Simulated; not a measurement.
**AlNH (quartet): correlated methods under varied settings at distance Al1–H3 = 4.306 Å**

Aim: run AlNH (quartet) at one geometry under a spread of methods and options, and see what each costs and gives.

Program: an electronic-structure code, Gaussian basis. Level of theory: the settings change from run to run. These are calculated values, not measurements.

13 further runs of the same task are left out: 10 that didn't finish, 3 set aside as unsound or not needed.

## (1) What is computed

The geometry derives from a PBE0/def2-TZVP stationary point (not a proven minimum). One bond is set to the value named and the two fragments are kept rigid.

3 atoms, charge 0, spin multiplicity 4.

Atoms are counted from 1 here; the program's logs count them from 0.

Bond lengths: Al1–N2 1.919 Å.

## (2) CISD/def2-SVP

Input file in.yaml:

```yaml
crystal:
  periodic: [false, false, false]
  atoms:
    - {symbol: Al, position_ang: [0.000000, -0.161304, 0.586243]}
    - {symbol: N, position_ang: [0.000000, 0.050884, -1.320925]}
    - {symbol: H, position_ang: [0.000000, 3.610835, 2.662923]}
basis:
  gaussian: {orbitals: def2-SVP}
magnetization: {spin_polarized: false, initial_magnetization: 3}
correlation: {active_space: {ras: {orbitals: [3, 3, 25], electrons: 9, max_holes: 2, max_particles: 2}, fixed_orbitals: true}}
accuracy: high
output: {forces: true}
```

On the command line:

```sh
$ dft run in.yaml --threads 1 --pin off --events-out ev --progress --plain --max-ram 2393MiB
```

Output:

```text
Functional definition: HF
  name "HF"
  cite "Fock, Z. Phys. 61, 126 (1930) doi:10.1007/BF01340294"
  parent pbe
  exchange = exact_x
  correlation = 0
637 factors; integrals over basis functions are off by at most 3.9e-9 eV
mean field evaluation 1: about -8067.9352 eV, gradient 2.3e1 eV
mean field evaluation 2: about -8067.9627 eV, gradient 2.4e1 eV
mean field evaluation 4: about -8069.9375 eV, gradient 1.3e1 eV
mean field evaluation 8: about -8071.7053 eV, gradient 1.2e0 eV
mean field evaluation 16: about -8071.7229 eV, gradient 5.3e-2 eV
mean field evaluation 32: about -8062.2151 eV, gradient 3.5e1 eV
mean field evaluation 64: about -8066.8748 eV, gradient 2.7e1 eV
mean field evaluation 96: about -8071.7802 eV, gradient 6.2e-1 eV
mean field evaluation 128: about -8066.4167 eV, gradient 1.0e1 eV
mean field evaluation 160: about -8062.7224 eV, gradient 1.5e1 eV
mean field evaluation 192: about -8071.7222 eV, gradient 3.2e-2 eV
mean field evaluation 224: about -8071.7808 eV, gradient 6.2e-1 eV
mean field -8072.37829474 eV, -296.6544306773 hartree, gradient 2.8e-8 eV, S^2 3.750000; 14 other end points of the search recorded, 0 dependent functions left out
reference -8072.37829474 eV, -296.6544306773 hartree; 12, 9 occupied and 25, 28 virtual orbitals, 637 factors
state -8076.72811834 eV, -296.8142837459 hartree
the calculation of the forces begins
Total energy: -8076.72811834 eV, -296.8142837459 hartree
Atom 0 at     0.000000    -0.161304     0.586243 Å, force    -0.000000    -0.011951     0.083362 eV/Å
Atom 1 at     0.000000     0.050884    -1.320925 Å, force     0.000000     0.010095    -0.084005 eV/Å
Atom 2 at     0.000000     3.610835     2.662923 Å, force    -0.000000     0.001856     0.000644 eV/Å
Dipole moment:     0.000000    -0.028214     0.269882 e Å
```

Run time: 3.1 s. Hardware: 1 thread of Intel Xeon 6975P-C, shared host.

From the report: 39,191 determinants.

## (3) CASCI(11,7)/6-31G

Input file in.yaml:

```yaml
crystal:
  periodic: [false, false, false]
  atoms:
    - {symbol: Al, position_ang: [0.000000, -0.161304, 0.586243]}
    - {symbol: N, position_ang: [0.000000, 0.050884, -1.320925]}
    - {symbol: H, position_ang: [0.000000, 3.610835, 2.662923]}
basis:
  gaussian: {orbitals: 6-31G}
magnetization: {spin_polarized: false, initial_magnetization: 3}
hamiltonian: {pseudopotentials: {relativity: scalar}}
correlation: {active_space: {window: {electrons: 11, orbitals: 7}, fixed_orbitals: true}}
```

Same command.

Output, shortened:

```text
Functional definition: HF
  name "HF"
  cite "Fock, Z. Phys. 61, 126 (1930) doi:10.1007/BF01340294"
  parent pbe
[...]
303 factors; integrals over basis functions are off by at most 1.3e-4 eV
[...]
mean field -8086.37927449 eV, -297.1689571927 hartree, gradient 2.4e-6 eV, S^2 3.750000; 14 other end points of the search recorded, 0 dependent functions left out
reference -8086.37927449 eV, -297.1689571927 hartree; 12, 9 occupied and 12, 15 virtual orbitals, 303 factors
state -8086.37928003 eV, -297.1689573963 hartree
Total energy: -8086.37928003 eV, -297.1689573963 hartree
Relativity: scalar
```

Run time: 0.45 s. Hardware: 1 thread of Intel Xeon 6975P-C, shared host.

From the report: 15 determinants; active occupations 2.00, 2.00, 2.00, 2.00, 1.00, 1.00, 1.00. With so small a space the active step adds no correlation: the energy is the mean field's.

## (4) HF/cc-pVDZ

Input file in.yaml:

```yaml
crystal:
  periodic: [false, false, false]
  atoms:
    - {symbol: Al, position_ang: [0.000000, -0.161304, 0.586243]}
    - {symbol: N, position_ang: [0.000000, 0.050884, -1.320925]}
    - {symbol: H, position_ang: [0.000000, 3.610835, 2.662923]}
basis:
  gaussian: {orbitals: cc-pVDZ}
magnetization: {spin_polarized: true, initial_magnetization: 3}
hamiltonian: {xc: hf}
scf: {lower_state_search: full}
output: {orbitals: {seedname: orbitals}}
```

Launched as before.

Output, shortened:

```text
Functional definition: HF
  name "HF"
  cite "Fock, Z. Phys. 61, 126 (1930) doi:10.1007/BF01340294"
  parent pbe
[...]
362 factors; integrals over basis functions are off by at most 4.4e-4 eV
[...]
mean field -8076.10025158 eV, -296.7912100681 hartree, gradient 2.7e-6 eV, S^2 3.848121; 12 other end points of the search recorded, 0 dependent functions left out
reference -8076.10025158 eV, -296.7912100681 hartree; 12, 9 occupied and 25, 28 virtual orbitals, 362 factors
Total energy: -8076.10025158 eV, -296.7912100681 hartree
```

Wall time 0.96 s (1 thread of Intel Xeon 6975P-C, shared host).

From the report: ⟨S²⟩ of the determinant 3.848 (pure quartet: 3.75).

## (5) CCSDT(Q)/B on ROHF/STO-3G

Input file in.yaml:

```yaml
crystal:
  periodic: [false, false, false]
  atoms:
    - {symbol: Al, position_ang: [0.000000, -0.161304, 0.586243]}
    - {symbol: N, position_ang: [0.000000, 0.050884, -1.320925]}
    - {symbol: H, position_ang: [0.000000, 3.610835, 2.662923]}
basis:
  gaussian: {orbitals: STO-3G, fitting: {mean_field: def2-universal-jkfit}}
magnetization: {spin_polarized: false, initial_magnetization: 3}
correlation: {method: ccsdt_q_b, electrons: outside_noble_gas}
```

Launched as before.

Output, shortened:

```text
Functional definition: HF
  name "HF"
  cite "Fock, Z. Phys. 61, 126 (1930) doi:10.1007/BF01340294"
  parent pbe
[...]
223 factors; integrals over basis functions are off by at most 7.9e-3 eV
[...]
mean field -7976.58090112 eV, -293.1339413953 hartree, gradient 1.8e-6 eV, S^2 3.750000; 9 other end points of the search recorded, 0 dependent functions left out
[...]
determinant -7976.58090112 eV, -293.1339413953 hartree, with singles and doubles -7977.99552888 eV, -293.1859280067 hartree
determinant -7975.33409819 eV, -293.0881222330 hartree, with singles and doubles -7977.10823911 eV, -293.1533207090 hartree
determinant -7975.33407850 eV, -293.0881215093 hartree, with singles and doubles -7977.10812611 eV, -293.1533165563 hartree
6 core orbitals not correlated: weight in the atoms' cores, before any rotation towards them, 1.000 or more for the frozen orbitals, at most 0.000 for the correlated occupied ones
reference -7976.58090112 eV, -293.1339413953 hartree; 6, 3 occupied and 3, 6 virtual orbitals, 223 factors
second order -0.84686729 eV of doubles, -0.04053391 eV of singles
cycle   1  -1.17512002 eV  change   -2.9e-1 eV  update   6.8e-2
[...]
cycle  21  -1.44791996 eV  change    3.0e-7 eV  update   7.1e-7
perturbative correction -0.00157341 eV, -0.0000578217 hartree
Total energy: -7978.03039449 eV, -293.1872092942 hartree
```

Wall time 1.2 s (1 thread of Intel Xeon 6975P-C, shared host).

From the report: correlation -1.4495 eV; T1 0.020; largest double amplitude 0.09.

## (6) CCSDT(Q) on ROHF/6-31G

Input file in.yaml:

```yaml
crystal:
  periodic: [false, false, false]
  atoms:
    - {symbol: Al, position_ang: [0.000000, -0.161304, 0.586243]}
    - {symbol: N, position_ang: [0.000000, 0.050884, -1.320925]}
    - {symbol: H, position_ang: [0.000000, 3.610835, 2.662923]}
basis:
  gaussian: {orbitals: 6-31G}
magnetization: {spin_polarized: false, initial_magnetization: 3}
correlation: {method: ccsdt_q, electrons: outside_noble_gas}
scf: {lower_state_search: full}
output: {forces: true}
```

Launched as before.

Output, shortened:

```text
Functional definition: HF
  name "HF"
  cite "Fock, Z. Phys. 61, 126 (1930) doi:10.1007/BF01340294"
  parent pbe
[...]
499 factors; integrals over basis functions are off by at most 1.1e-7 eV
[...]
mean field -8074.83266118 eV, -296.7446269804 hartree, gradient 2.3e-6 eV, S^2 3.750000; 20 other end points of the search recorded, 0 dependent functions left out
[...]
determinant -8074.83266118 eV, -296.7446269804 hartree, with singles and doubles -8077.66612360 eV, -296.8487548037 hartree
determinant -8074.27496623 eV, -296.7241320689 hartree, with singles and doubles -8077.59802747 eV, -296.8462523168 hartree
determinant -8074.27481901 eV, -296.7241266586 hartree, with singles and doubles -8077.59777977 eV, -296.8462432143 hartree
determinant -8074.83266118 eV, -296.7446269804 hartree, with singles and doubles -8077.66767869 eV, -296.8488119520 hartree
[...]
6 core orbitals not correlated: weight in the atoms' cores, before any rotation towards them, 1.000 or more for the frozen orbitals, at most 0.000 for the correlated occupied ones
reference -8074.27496623 eV, -296.7241320689 hartree; 6, 3 occupied and 12, 15 virtual orbitals, 499 factors
second order -2.43476595 eV of doubles, -0.05160418 eV of singles
cycle   1  -2.82502400 eV  change   -3.4e-1 eV  update   1.1e-1
[...]
cycle  39  -3.49903866 eV  change    3.8e-7 eV  update   9.0e-7
perturbative correction -0.02064320 eV, -0.0007586235 hartree
[...]
Total energy: -8077.79464809 eV, -296.8534779915 hartree
Atom 0 at     0.000000    -0.161304     0.586243 Å, force     0.000000     0.020809    -0.233904 eV/Å
Atom 1 at     0.000000     0.050884    -1.320925 Å, force    -0.000000    -0.024283     0.232810 eV/Å
Atom 2 at     0.000000     3.610835     2.662923 Å, force     0.000000     0.003474     0.001094 eV/Å
Dipole moment:     0.000000    -0.055793     0.489352 e Å
```

Run time: 11 s. Hardware: 1 thread of Intel Xeon 6975P-C, shared host.

From the report: correlation -3.5197 eV; T1 0.081; largest double amplitude 0.11.

## (7) MP2 on ROHF/cc-pVDZ

Edit in.yaml of step 6 so:

```diff
@@ -7,6 +7,6 @@
 basis:
-  gaussian: {orbitals: 6-31G}
+  gaussian: {orbitals: cc-pVDZ}
 magnetization: {spin_polarized: false, initial_magnetization: 3}
-correlation: {method: ccsdt_q, electrons: outside_noble_gas}
-scf: {lower_state_search: full}
+hamiltonian: {pseudopotentials: {relativity: scalar}}
+correlation: {method: mp2, electrons: outside_noble_gas}
 output: {forces: true}
```

Same command.

Output, shortened:

```text
Functional definition: HF
  name "HF"
  cite "Fock, Z. Phys. 61, 126 (1930) doi:10.1007/BF01340294"
  parent pbe
[...]
362 factors; integrals over basis functions are off by at most 4.4e-4 eV
[...]
mean field -8087.45774889 eV, -297.2085903960 hartree, gradient 3.0e-6 eV, S^2 3.750000; 14 other end points of the search recorded, 0 dependent functions left out
[...]
6 core orbitals not correlated: weight in the atoms' cores, before any rotation towards them, 1.000 or more for the frozen orbitals, at most 0.000 for the correlated occupied ones
reference -8087.45774889 eV, -297.2085903960 hartree; 6, 3 occupied and 25, 28 virtual orbitals, 362 factors
second order -3.78845982 eV of doubles, -0.08639863 eV of singles
[...]
Total energy: -8091.33260734 eV, -297.3509888175 hartree
Relativity: scalar
Atom 0 at     0.000000    -0.161304     0.586243 Å, force     0.000000    -0.060042     0.513422 eV/Å
Atom 1 at     0.000000     0.050884    -1.320925 Å, force    -0.000000     0.058082    -0.514049 eV/Å
Atom 2 at     0.000000     3.610835     2.662923 Å, force    -0.000000     0.001960     0.000627 eV/Å
Dipole moment:     0.000000    -0.025813     0.257639 e Å
```

Wall time 1.4 s (1 thread of Intel Xeon 6975P-C, shared host).

## (8) CISDT/STO-3G

Input file in.yaml:

```yaml
crystal:
  periodic: [false, false, false]
  atoms:
    - {symbol: Al, position_ang: [0.000000, -0.161304, 0.586243]}
    - {symbol: N, position_ang: [0.000000, 0.050884, -1.320925]}
    - {symbol: H, position_ang: [0.000000, 3.610835, 2.662923]}
basis:
  gaussian: {orbitals: STO-3G}
magnetization: {spin_polarized: false, initial_magnetization: 3}
correlation: {active_space: {ras: {orbitals: [3, 3, 3], electrons: 9, max_holes: 3, max_particles: 3}, fixed_orbitals: true}}
output: {forces: true}
```

Launched as before.

Output, shortened:

```text
Functional definition: HF
  name "HF"
  cite "Fock, Z. Phys. 61, 126 (1930) doi:10.1007/BF01340294"
  parent pbe
[...]
166 factors; integrals over basis functions are off by at most 3.1e-5 eV
[...]
mean field -7976.57094126 eV, -293.1335753774 hartree, gradient 9.9e-6 eV, S^2 3.750000; 8 other end points of the search recorded, 0 dependent functions left out
reference -7976.57094126 eV, -293.1335753774 hartree; 12, 9 occupied and 3, 6 virtual orbitals, 166 factors
state -7977.99407611 eV, -293.1858746184 hartree
[...]
Total energy: -7977.99407611 eV, -293.1858746184 hartree
Atom 0 at     0.000000    -0.161304     0.586243 Å, force    -0.000000    -0.039926     0.365885 eV/Å
Atom 1 at     0.000000     0.050884    -1.320925 Å, force     0.000000     0.040591    -0.365559 eV/Å
Atom 2 at     0.000000     3.610835     2.662923 Å, force    -0.000000    -0.000666    -0.000326 eV/Å
Dipole moment:    -0.000000    -0.054057     0.484342 e Å
```

It took 0.33 s on 1 thread of Intel Xeon 6975P-C, shared host.

From the report: 1,948 determinants.

## (9) CCSD(T)/def2-SVPD

Input file in.yaml:

```yaml
crystal:
  periodic: [false, false, false]
  atoms:
    - {symbol: Al, position_ang: [0.000000, -0.161304, 0.586243]}
    - {symbol: N, position_ang: [0.000000, 0.050884, -1.320925]}
    - {symbol: H, position_ang: [0.000000, 3.610835, 2.662923]}
basis:
  gaussian: {orbitals: def2-SVPD}
magnetization: {spin_polarized: true, initial_magnetization: 3}
hamiltonian: {xc: {name: r2SCAN}}
correlation: {method: ccsd_t, electrons: outside_noble_gas}
```

The command is unchanged.

Output, shortened:

```text
Functional definition: r2SCAN
  name "r2SCAN"
  cite "Furness, Kaplan, Ning, Perdew & Sun, J. Phys. Chem. Lett. 11, 8208 (2020) doi:10.1021/acs.jpclett.0c02405"
  cite "Furness, Kaplan, Ning, Perdew & Sun, J. Phys. Chem. Lett. 11, 9248 (2020) doi:10.1021/acs.jpclett.0c03077"
  parent r2scan
[...]
485 factors; integrals over basis functions are off by at most 7.5e-4 eV
[...]
mean field -8091.53142622 eV, -297.3582952767 hartree, gradient 1.0e-8 eV, S^2 3.831779; 10 other end points of the search recorded, 0 dependent functions left out
6 core orbitals not correlated: weight in the atoms' cores, before any rotation towards them, 1.000 or more for the frozen orbitals, at most 0.000 for the correlated occupied ones
reference -8071.94425663 eV, -296.6384800708 hartree; 6, 3 occupied and 40, 43 virtual orbitals, 485 factors
second order -4.61526996 eV of doubles, -0.27407257 eV of singles
cycle   1  -4.97908786 eV  change   -8.4e-2 eV  update   9.6e-2
[...]
cycle  27  -5.46008080 eV  change   -1.2e-6 eV  update   3.2e-6
perturbative correction -0.18106769 eV, -0.0066541148 hartree
Total energy: -8077.58540512 eV, -296.8457884540 hartree
```

Run time: 18 s. Hardware: 1 thread of Intel Xeon 6975P-C, shared host.

From the report: ⟨S²⟩ of the determinant 3.832 (pure quartet: 3.75); correlation -5.6411 eV; T1 0.220; largest double amplitude 0.11. The orbitals are Kohn-Sham ones, so correlation energy and T1 don't compare with those on Hartree-Fock orbitals.

## (10) All runs side by side

Where basis and cores are those of an earlier FCI/6-31G run (-8077.7923 eV), and the state is the same kind, the miss against it is given.

| level | correlated | functions | energy (eV) | from FCI (meV) | time |
| --- | --- | --- | --- | --- | --- |
| CISD/def2-SVP | outside noble gas | 37 | -8076.7281 |  | 3.1 s |
| CASCI(11,7)/6-31G (relativity set) |  | 24 | -8086.3793 |  | 0.45 s |
| HF/cc-pVDZ |  | 37 | -8076.1003 |  | 0.96 s |
| CCSDT(Q)/B on ROHF/STO-3G | outside noble gas | 15 | -7978.0304 |  | 1.2 s |
| CCSDT(Q) on ROHF/6-31G | outside noble gas | 24 | -8077.7946 | -2.4 | 11 s |
| MP2 on ROHF/cc-pVDZ (relativity set) | outside noble gas | 37 | -8091.3326 |  | 1.4 s |
| CISDT/STO-3G | outside noble gas | 15 | -7977.9941 |  | 0.33 s |
| CCSD(T)/def2-SVPD (on r2SCAN orbitals) | outside noble gas | 52 | -8077.5854 |  | 18 s |

## (11) Results

```
quantity                                         value
    runs                                             8
quickest                          CISDT/STO-3G, 0.33 s
 slowest  CCSD(T)/def2-SVPD (on r2SCAN orbitals), 18 s
```

**Reading.** Total energies in different bases, with other cores or another treatment of relativity can't be set against each other. CCSD(T)/def2-SVPD (on r2SCAN orbitals) took 53 times as long as CISDT/STO-3G; the jobs differ in more than the method.
